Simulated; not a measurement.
C (diamond, Fd-3m) is relaxed with DFT-PBE with PAW potentials. What lattice parameters of the conventional cell result?

a = 3.572 Å.

Is it a metal or does it have a gap at this level?

A gap of 4.13 eV, indirect.

Measured, for comparison: gap (eV) 5.48 [0 K or low temperature; as given in arXiv:1206.3780] against 4.13; a (Å) 3.553 [static lattice; 0 K; as given in Daniel Mejia-Rodriguez, S. B. Trickey, Physical review. B. (2018), arXiv:1807.09216] against 3.572. The calculation is for a static lattice.

The cell was relaxed with PBE under the symmetry of its start.

Potentials: the later of the program's two PAW sets.
